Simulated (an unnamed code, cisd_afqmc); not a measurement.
Species: PH$_{3}$, charge 0, singlet. PH3 (phosphane, SMILES P).
B3LYP-D3(BJ)/def2-TZVP minimum from the unnamed code:
```
P
H 1 1.4188
H 1 1.4188 2 93.38
H 1 1.4188 2 93.38 3 93.59
```

Property: enthalpy of formation at 298 K (by atomisation, with harmonic B3LYP-D3(BJ) thermal terms and the atoms' measured values of the G2/97 table; no spin-orbit terms), in kcal/mol. Radicals and triplets start from unrestricted determinants; spin-orbit coupling is neglected. Cores are frozen in correlated methods. Rows without X2C or -DK are non-relativistic. AFQMC is phaseless with a CISD trial state; ± is one standard error, without the phaseless bias. Outlying blocks are dropped, and bars are widened where a walk drifts. Over all cases where full CI ran beside it in this data, AFQMC minus full CI had a median of +0.1 mEh and passed +0.4 mEh in a tenth of the cases. CBS(X,Y): correlation extrapolated as X^-3, Hartree-Fock from the larger set (Q,5: extrapolated as (X+1)exp(-9√X)). A bracket is a step between two methods taken in the basis named. The functionals are non-relativistic, so their misses hold any scalar relativity. 'core' is core correlation in cc-pwCVTZ (1s frozen past Ne), 'X2C' scalar relativity in cc-pVTZ-DK, both at CCSD(T). Where a partner has so few electrons that a lower coupled-cluster level is exact, that level stands in.

Measured: 1.3 kcal/mol, 5.4 kJ/mol (G2/97 table in ASE (Curtiss et al.)).

```
level                                                                                                                      program  enthalpy of formation at 298 K (kcal/mol)  error against that value
----------------------------------------------------------------------------------------------------------------------  ----------  -----------------------------------------  ------------------------
HF/cc-pV(5+d)Z                                                                                                             unnamed                                       70.7                      69.4
r2SCANh/def2-TZVPD                                                                                                         unnamed                                        4.5                       3.2
wB97M-V/def2-TZVPD                                                                                                         unnamed                                       -1.8                      -3.1
MP2/cc-pV(Q+d)Z                                                                                                            unnamed                                       12.4                      11.1
CCSDT(Q)/cc-pV(D+d)Z                                                                                                       unnamed                                       21.8                      20.5
CCSDT(Q)/cc-pV(Q+d)Z                                                                                                       unnamed                                        3.9                       2.6
AFQMC/CISD/cc-pV(D+d)Z                                                                                                  cisd_afqmc                                 21.8 ± 0.1                      20.5
AFQMC/CISD/cc-pV(T+d)Z                                                                                                  cisd_afqmc                                  8.3 ± 0.1                       7.0
CCSD(T)/CBS(cc-pV(Q+d)Z,cc-pV(5+d)Z) + [CCSDT(Q) - CCSD(T)]/cc-pV(D+d)Z + core + X2C                                       unnamed                                        1.5                       0.2
CCSD(T)/CBS(cc-pV(Q+d)Z,cc-pV(5+d)Z) + [CCSDT(Q) - CCSD(T)]/cc-pV(Q+d)Z + [CCSDTQ - CCSDT(Q)]/cc-pV(D+d)Z + core + X2C     unnamed                                        1.6                       0.3
```
